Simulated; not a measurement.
ZnS (zinc blende, F-43m), LDA (plane waves, PAW), all energies at zero smearing, with the estimated change up to a 700 eV cutoff added, with one set of potentials and settings (totals compare only within such a set). Cell of 2 atoms (1 S, 1 Zn): -4117.442 eV.

```
element                reference phase  E (eV/atom)
-------  -----------------------------  -----------
S           Fddd, 32 atoms in the cell    -869.4931
Zn       P6_3/mmc, 2 atoms in the cell   -3246.2618
```

Formation energy per atom, worked out: (-4117.442 − 1×(-869.4931) − 1×(-3246.2618))/2 = -0.844 eV/atom (-81 kJ per mol of atoms), at 0 K, without zero-point energy or fitted corrections.

Measured, for comparison: ΔH_f (eV/atom) -1.07 [room temperature; 298 K; as given in Yubo Zhang, Daniil A. Kitchaev, Julia Yang et al., npj Computational Materials (2018), doi:10.1038/s41524-018-0065-z] against -0.84. The calculation is for a static lattice.

The cell was relaxed with LDA under the symmetry of its start; phonons on a q-mesh show no instability. The references are the lowest solids computed at this level, not always the standard phases.

Potentials: the later of the program's two PAW sets.
